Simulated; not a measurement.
**Computed properties of CsPbCl3**

CsPbCl3:
```
CsPbCl3
1.0
    5.51682     0.00000     0.00000
    0.00000     5.51682     0.00000
    0.00000     0.00000     5.51682
Cs Pb Cl
1 1 3
Direct
  0.00000   0.00000   0.00000
  0.50000   0.50000   0.50000
  0.00000   0.50000   0.50000
  0.50000   0.50000   0.00000
  0.50000   0.00000   0.50000
```

Space group Pm-3m (No. 221), cubic perovskite; conventional cell a = b = c = 5.517 Å, α = β = γ = 90.00°.

Method: LDA in a plane-wave PAW code. Geometry: relaxed at this level of theory. Other levels are named where they apply.

**Cell and energy**

* **Volume per atom**: 33.58 Å³
* **Density**: 4.42 g/cm³
* **Formation energy from the elements (no fitted shifts)**: -1475 meV/atom

**Electronic structure**

- Band gap = 1.52 eV (direct)
- Valence-band maximum = at R
- Conduction-band minimum = at R
- Hole effective mass = 0.14 mₑ (isotropic)

**Mechanics**

Bulk modulus (Birch–Murnaghan fit): 29.4 GPa
Pressure derivative B′: 4.7
Elastic constants (relaxed ions, GPa): C11 = 70.7, C12 = 8.8, C44 = 4.2
Mechanical stability: stable (all eigenvalues of C positive)
Hill bulk and shear moduli: 29.4 and 10.7 GPa
Young's modulus: 28.6 GPa
Poisson's ratio: 0.34
Debye temperature from the elastic constants: 161 K

**Phonons**

Highest zone-centre frequency (without LO–TO term): 166 cm⁻¹
Zone-centre stability: unstable, softest mode 25i cm⁻¹
Dynamical stability on the path: unstable, down to 59i cm⁻¹

Measured values beside these (the calculation is for a static lattice, so differences also hold thermal and zero-point effects unless the basis says static lattice):

| quantity | measured | LDA | basis and source |
|---|---|---|---|
| a (Å) | 5.605 | 5.517 | high temperature; as given in Roberto L. Moreira, Anderson Dias, Journal of Physics and Chemistry of Solids (2007), arXiv:cond-mat/0703451 |

This is a known high-temperature phase of the composition, computed here at zero pressure and temperature. Symmetry was held in the LDA relaxation. The references are the lowest solids computed at this level, not always the standard phases (solids in place of the gases). Spin–orbit coupling is left out wherever it is not named.

Potentials: the later of the program's two PAW sets.
